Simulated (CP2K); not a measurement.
# C4H4 (1-buten-3-yne): AM1

Aim: the energy change on altering one bond length of C4H4 (1-buten-3-yne) at AM1, from 2 runs. 

The results are computed with CP2K 2026.2.

**Experimental background.**

NIST CCCBDB quotes, for the gas: dipole moment 0.22 D.

The runs below are set against these values where they give the same quantity.

### 1 The structure to begin with

C4H4 has 8 atoms, charge 0, and is taken as a singlet. As SMILES, `C#CC=C`. The shape is that of a PBE0-D4/def2-TZVP optimisation.

Bond lengths: C1–C2 1.203 Å, C2–C3 1.418 Å, C3–C4 1.332 Å, C1–H5 1.064 Å, C3–H6 1.087 Å, C4–H7 1.083 Å, C4–H8 1.083 Å. Angles: C1–C2–C3 178.4°, C2–C3–C4 124.2°, C2–C1–H5 179.5°, C2–C3–H6 116.0°, C4–C3–H6 119.8°, C3–C4–H7 120.7°, C3–C4–H8 121.4°, H7–C4–H8 117.8°.

### 2 A single-point energy at AM1

The input, calc.inp:

```
&GLOBAL
  PROJECT calc
  RUN_TYPE ENERGY
  PRINT_LEVEL MEDIUM
&END GLOBAL

&FORCE_EVAL
  METHOD QUICKSTEP
  &DFT
    &QS
      METHOD AM1
      EPS_DEFAULT 1.0E-10
      &SE
        &COULOMB
          CUTOFF [angstrom] 50
          RC_RANGE [angstrom] 0
        &END COULOMB
        &EXCHANGE
          CUTOFF [angstrom] 50
          RC_RANGE [angstrom] 0
        &END EXCHANGE
      &END SE
    &END QS
    &POISSON
      PERIODIC NONE
      POISSON_SOLVER ANALYTIC
    &END POISSON
    &SCF
      SCF_GUESS ATOMIC
      EPS_SCF 1.0E-06
      MAX_SCF 50
      &OT
        MINIMIZER DIIS
        PRECONDITIONER FULL_ALL
      &END OT
      &OUTER_SCF
        EPS_SCF 1.0E-06
        MAX_SCF 5
      &END OUTER_SCF
    &END SCF
    &PRINT
      &MOMENTS
        PERIODIC F
        REFERENCE COM
        MAX_MOMENT 1
      &END MOMENTS
      &MO_CUBES
        NLUMO 1
        NHOMO -1
        WRITE_CUBE F
      &END MO_CUBES
      &HIRSHFELD OFF
      &END HIRSHFELD
    &END PRINT
  &END DFT
  &SUBSYS
    &CELL
      ABC 13.1 14.2 12.4
      PERIODIC NONE
    &END CELL
    &COORD
      SCALED T
      C    0.43109656   0.60065070   0.44513831
      C    0.48812328   0.54824225   0.49185121
      C    0.55695305   0.48866620   0.54782137
      C    0.54858053   0.39526620   0.55225685
      H    0.38026756   0.64649507   0.40360282
      H    0.61973244   0.52357606   0.58890040
      H    0.60369427   0.35350493   0.59639718
      H    0.48683473   0.35855141   0.51213266
    &END COORD
  &END SUBSYS
&END FORCE_EVAL
```

Command:

```console
$ OMP_NUM_THREADS=1 cp2k.psmp -i calc.inp -o calc.out
```

Output:

```text
CP2K| version string:                                       CP2K version 2026.2
[...]
 GLOBAL| Method name                                                        CP2K
[...]
 GLOBAL| Run type                                                         ENERGY
[...]
                             - Atoms:                                          8
[...]
                             - Spherical basis functions:                     20
[...]
 Number of electrons:                                                         20
[...]
     1 OT DIIS     0.15E+00    0.0     0.47143688       -16.4196485495 -1.64E+01
[...]
     6 OT DIIS     0.15E+00    0.0     0.00000056       -20.7470383947 -2.07E-10
  *** SCF run converged in     6 steps ***
  Core-core repulsion energy [eV]:                           1059.22074586028725
  Core Hamiltonian energy [eV]:                              -867.36051489697309
  Two-electron integral energy [eV]:                        -1512.83171321407326
  Electronic energy [eV]:                                   -1623.77637150400983
  Total energy [eV]:                                         -564.55562564372246
  Atomic reference energy [eV]:                               567.52827426564261
  Heat of formation [kcal/mol]:                                68.55091116449520
[...]
 SE_DIPOLE| Moment [Debye]         -0.07067300       0.18657954      -0.06619276
 SE_DIPOLE| Derivative [a.u.]       0.00000000       0.00000000       0.00000000
 *** WARNING in qs_scf_post_se.F:140 :: Printing of MO cube files not ***
 *** implemented for Semi-Empirical method.                           ***
 ENERGY| Total FORCE_EVAL ( QS ) energy [hartree]            -20.747038394656975
[...]
```

Wall time 0.68 s (1 thread of Arm Neoverse V1, shared host).

### 3 The distorted shape

The input, gas.inp:

```
&GLOBAL
 PROJECT_NAME gas
 RUN_TYPE ENERGY
 PRINT_LEVEL MEDIUM
&END GLOBAL
&FORCE_EVAL
 METHOD QUICKSTEP
 &DFT
  # Quickstep
  &QS
   METHOD AM1
   EPS_DEFAULT 1.0E-10
   &SE
    &COULOMB
     CUTOFF [angstrom] 50
     RC_RANGE [angstrom] 0
    &END COULOMB
    &EXCHANGE
     CUTOFF [angstrom] 50
     RC_RANGE [angstrom] 0
    &END EXCHANGE
   &END SE
  &END QS
  # isolated system
  &POISSON
   PERIODIC NONE
   POISSON_SOLVER ANALYTIC
  &END POISSON
  # self-consistent field
  &SCF
   SCF_GUESS ATOMIC
   EPS_SCF 1.0E-06
   MAX_SCF 50
   &OT
    MINIMIZER DIIS
    PRECONDITIONER FULL_ALL
   &END OT
   &OUTER_SCF
    EPS_SCF 1.0E-06
    MAX_SCF 5
   &END OUTER_SCF
  &END SCF
  # extra output
  &PRINT
   &MOMENTS
    PERIODIC F
    REFERENCE COM
    MAX_MOMENT 1
   &END MOMENTS
   &MO_CUBES
    NLUMO 1
    NHOMO -1
    WRITE_CUBE F
   &END MO_CUBES
   &HIRSHFELD OFF
   &END HIRSHFELD
  &END PRINT
 &END DFT
 # atoms, cell and kinds
 &SUBSYS
  &CELL
   ABC 13.2 14.3 12.5
   PERIODIC NONE
  &END CELL
  &COORD
   SCALED T
   C    0.43540239   0.59653206   0.44866788
   C    0.49199708   0.54449010   0.49500708
   C    0.56030542   0.48533066   0.55052948
   C    0.55199633   0.39258381   0.55492948
   H    0.37739080   0.64888542   0.40128332
   H    0.62260920   0.51999640   0.59127988
   H    0.60669254   0.35111458   0.59871668
   H    0.49071830   0.35612577   0.51512628
  &END COORD
 &END SUBSYS
&END FORCE_EVAL
```

Command:

```console
$ OMP_NUM_THREADS=1 cp2k.psmp gas.inp > gas.out
```

Output:

```text
CP2K| version string:                                       CP2K version 2026.2
[...]
 GLOBAL| Method name                                                        CP2K
[...]
 GLOBAL| Run type                                                         ENERGY
[...]
                             - Atoms:                                          8
[...]
                             - Spherical basis functions:                     20
[...]
 Number of electrons:                                                         20
[...]
     1 OT DIIS     0.15E+00    0.0     0.46004271       -16.4601982472 -1.65E+01
[...]
     6 OT DIIS     0.15E+00    0.0     0.00000034       -20.7313073987 -5.49E-11
  *** SCF run converged in     6 steps ***
  Core-core repulsion energy [eV]:                           1052.73409461944743
  Core Hamiltonian energy [eV]:                              -866.53422062926199
  Two-electron integral energy [eV]:                        -1500.65487492696388
  Electronic energy [eV]:                                   -1616.86165809274394
  Total energy [eV]:                                         -564.12756347329639
  Atomic reference energy [eV]:                               567.52827426564261
  Heat of formation [kcal/mol]:                                78.42226010273701
[...]
 SE_DIPOLE| Moment [Debye]          0.15667603      -0.06583602       0.11260354
 SE_DIPOLE| Derivative [a.u.]       0.00000000       0.00000000       0.00000000
 *** WARNING in qs_scf_post_se.F:140 :: Printing of MO cube files not ***
 *** implemented for Semi-Empirical method.                           ***
 ENERGY| Total FORCE_EVAL ( QS ) energy [hartree]            -20.731307398663439
[...]
```

Run time: 0.68 s. Hardware: 1 thread of Arm Neoverse V1, shared host.

### 4 What came out

Level: AM1.

```
                                                         quantity          value
                                        first shape: total energy   -20.74704 Eh
                                       first shape: dipole moment         0.21 D
                                   first shape: heat of formation  68.6 kcal/mol
                                    distorted shape: total energy   -20.73131 Eh
                                   distorted shape: dipole moment         0.20 D
                               distorted shape: heat of formation  78.4 kcal/mol
energy change with the C1–H5 bond stretched from 1.064 to 1.224 Å       0.428 eV
```

What this shows: With the C1–H5 bond stretched from 1.064 to 1.224 Å the energy rises by 0.43 eV (41.3 kJ/mol). The first shape isn't relaxed at this level, so the change isn't measured from a minimum. The measured dipole moment is 0.22 D (NIST CCCBDB); the computed value is within 0.01 D.
